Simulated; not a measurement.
# The cluster Ru₂H−: single points with varied inputs

Aim: run the cluster Ru₂H− under a spread of inputs, and see what each costs and gives.

Program: an electronic-structure code, Gaussian basis. Level of theory: the settings change from run to run. These are calculated values, not measurements.

6 further runs of the same task are left out: 1 that didn't finish, 5 set aside as unsound or not needed. Runs told in other sessions of the task aren't counted.

**1. The geometry**

The geometry comes from an earlier relaxation with r2SCAN-D4 in a triple-zeta def2 set; it is a stationary point. Ru takes a core potential in def2 sets; no spin-orbit term is included.

3 atoms, charge -1, spin multiplicity 1.

Atoms are counted from 1 here; the program's logs count them from 0.

Bond lengths: Ru1–Ru2 2.001 Å, Ru1–H3 1.656 Å. Angles: Ru2–Ru1–H3 118.0°.

**2. wB97X/def2-SVPD**

Options: coordinates scaled by 1.05, a grid of angular degree 11.

Contents of in.yaml:

```yaml
crystal:
  periodic: [false, false, false]
  atoms:
    - {symbol: Ru, position_ang: [0.614562, -0.134260, 0.223712]}
    - {symbol: Ru, position_ang: [-1.253483, -0.482086, 1.120305]}
    - {symbol: H, position_ang: [0.638921, 0.616357, -1.344017]}
basis:
  gaussian: {orbitals: def2-SVPD, final_grid: {core_spheres: 5, valence_spheres: 4, degree: 11}}
total_charge: -1
hamiltonian: {xc: {name: wB97X}}
scf: {omitted_lower_state_checks: [starts]}
output: {forces: true}
```

Run with:

```bash
$ dft run in.yaml --threads 4 --pin off --events-out ev --progress --plain --max-ram 3916MiB
```

The log of the run (excerpt; [...] marks lines left out):

```text
Functional definition: wB97X
  name "wB97X"
  cite "Chai & Head-Gordon, J. Chem. Phys. 128, 084106 (2008) doi:10.1063/1.2834918"
  cite "Becke, J. Chem. Phys. 107, 8554 (1997) doi:10.1063/1.475007"
[...]
  # The coefficients of nought are those of the uniform gas.
[...]
      + exact_x_lr(omega)
[...]
      + integral(e_c_pw_opposite_spin*poly(b97_u_opposite, 1, cos1, cos2, cos3, cos4))
[...]
725 factors; integrals over basis functions are off by at most 8.0e-4 eV
196 factors; integrals over basis functions are off by at most 1.3e-5 eV
[...]
mean field -5175.78582851 eV, -190.2066209242 hartree, gradient 1.9e-5 eV, S^2 0.000000; 0 other end points of the search recorded, 0 dependent functions left out
[...]
reference -5175.78580085 eV, -190.2066199078 hartree; 17, 17 occupied and 59, 59 virtual orbitals, 725 factors
Total energy: -5175.78580085 eV, -190.2066199078 hartree
Atom 0 at     0.614562    -0.134260     0.223712 Å, force    -3.698627    -0.243845     0.847459 eV/Å
Atom 1 at    -1.253483    -0.482086     1.120305 Å, force     3.471408     0.551063    -1.467377 eV/Å
Atom 2 at     0.638921     0.616357    -1.344017 Å, force     0.227218    -0.307218     0.619918 eV/Å
Dipole moment:     0.159037    -0.194770     0.391642 e Å
Checks for a lower state left out: starts
```

Wall time 1.1 s (4 threads of Arm Neoverse V2, shared host).

Largest force 3.809 eV/Å.

**3. PBE0/def2-TZVPD**

Contents of in.yaml:

```yaml
crystal:
  periodic: [false, false, false]
  atoms:
    - {symbol: Ru, position_ang: [0.585297, -0.127867, 0.213059]}
    - {symbol: Ru, position_ang: [-1.193794, -0.459130, 1.066957]}
    - {symbol: H, position_ang: [0.608496, 0.587007, -1.280016]}
basis:
  gaussian: {orbitals: def2-TZVPD}
total_charge: -1
hamiltonian: {xc: {name: PBE0}}
scf: {omitted_lower_state_checks: [starts]}
output: {forces: true}
```

The command is unchanged.

The log of the run (excerpt; [...] marks lines left out):

```text
Functional definition: PBE0
  name "PBE0"
  cite "Adamo & Barone, J. Chem. Phys. 110, 6158 (1999) doi:10.1063/1.478522"
  cite "Perdew, Burke & Ernzerhof, Phys. Rev. Lett. 77, 3865 (1996) doi:10.1103/PhysRevLett.77.3865"
  parent pbe
[...]
822 factors; integrals over basis functions are off by at most 7.6e-4 eV
[...]
mean field -5177.33712449 eV, -190.2636300000 hartree, gradient 1.2e-5 eV, S^2 0.000000; 0 other end points of the search recorded, 0 dependent functions left out
[...]
reference -5177.33714789 eV, -190.2636308599 hartree; 17, 17 occupied and 72, 72 virtual orbitals, 822 factors
Total energy: -5177.33714789 eV, -190.2636308599 hartree
Atom 0 at     0.585297    -0.127867     0.213059 Å, force    -0.676770    -0.090917     0.251628 eV/Å
Atom 1 at    -1.193794    -0.459130     1.066957 Å, force     0.553070     0.053760    -0.162798 eV/Å
Atom 2 at     0.608496     0.587007    -1.280016 Å, force     0.123700     0.037157    -0.088830 eV/Å
Dipole moment:     0.182249    -0.167149     0.331910 e Å
Checks for a lower state left out: starts
```

It took 1.5 s on 4 threads of Arm Neoverse V2, shared host.

Largest force 0.728 eV/Å.

**4. HSE06/def2-SVP**

Options: atoms shaken by 0.08 Å, D3(BJ) dispersion.

Contents of in.yaml:

```yaml
crystal:
  periodic: [false, false, false]
  atoms:
    - {symbol: Ru, position_ang: [0.615727, -0.182393, 0.177294]}
    - {symbol: Ru, position_ang: [-1.280334, -0.394969, 1.138315]}
    - {symbol: H, position_ang: [0.528887, 0.706359, -1.171001]}
basis:
  gaussian: {orbitals: def2-SVP}
total_charge: -1
hamiltonian: {xc: {name: HSE06}, dispersion: d3bj}
output: {forces: true}
```

Same command.

The log of the run (excerpt; [...] marks lines left out):

```text
Functional definition: HSE06
  name "HSE06"
  cite "Heyd, Scuseria & Ernzerhof, J. Chem. Phys. 118, 8207 (2003) doi:10.1063/1.1564060"
  cite "Krukau, Vydrov, Izmaylov & Scuseria, J. Chem. Phys. 125, 224106 (2006) doi:10.1063/1.2404663"
  cite "Heyd & Scuseria, J. Chem. Phys. 120, 7274 (2004) doi:10.1063/1.1668634"
  cite "Ernzerhof & Perdew, J. Chem. Phys. 109, 3313 (1998) doi:10.1063/1.476928"
  cite "Perdew, Burke & Ernzerhof, Phys. Rev. Lett. 77, 3865 (1996) doi:10.1103/PhysRevLett.77.3865"
  parent pbe
[...]
  # The whole range is PBE's own exchange, as in plane waves. The composition of these papers is wPBEh.
[...]
715 factors; integrals over basis functions are off by at most 9.7e-4 eV
61 factors; integrals over basis functions are off by at most 1.1e-5 eV
[...]
mean field -5175.57183732 eV, -190.1987568929 hartree, gradient 2.2e-5 eV, S^2 0.000000; 9 other end points of the search recorded, 0 dependent functions left out
[...]
reference -5175.57186834 eV, -190.1987580328 hartree; 17, 17 occupied and 50, 50 virtual orbitals, 715 factors
Total energy: -5175.63947545 eV, -190.2012425482 hartree
Atom 0 at     0.615727    -0.182393     0.177294 Å, force    -2.886796    -0.297956     1.423357 eV/Å
Atom 1 at    -1.280334    -0.394969     1.138315 Å, force     2.764777     0.250608    -1.309340 eV/Å
Atom 2 at     0.528887     0.706359    -1.171001 Å, force     0.122019     0.047348    -0.114018 eV/Å
Dipole moment:     0.143965    -0.204529     0.268984 e Å
```

It took 3.7 s on 4 threads of Arm Neoverse V2, shared host.

Largest force 3.232 eV/Å.

**5. The runs in one table**

| level | charge | multiplicity | geometry | functions | energy (eV) | time |
| --- | --- | --- | --- | --- | --- | --- |
| wB97X/def2-SVPD | -1 | 1 | scaled | 76 | -5175.786 | 1.1 s |
| PBE0/def2-TZVPD | -1 | 1 | relaxed | 89 | -5177.337 | 1.5 s |
| HSE06/def2-SVP | -1 | 1 | shaken | 67 | -5175.639 | 3.7 s |

**6. What came out**

| quantity | value |
| --- | --- |
| runs | 3 |
| quickest | wB97X/def2-SVPD, 1.1 s |
| slowest | HSE06/def2-SVP, 3.7 s |

What this shows: The runs differ in state or geometry as well as level, so their energies can't be set against each other. Run time spans a factor of 4, from wB97X/def2-SVPD to HSE06/def2-SVP. The jobs differ in tasks and options as well as level. At the r2SCAN-D4/def2-TZVPD geometry and in the same state, the sound runs without point charges leave forces up to 0.73 eV/Å (PBE0/def2-TZVPD), against 3.8 eV/Å where the atoms were moved.
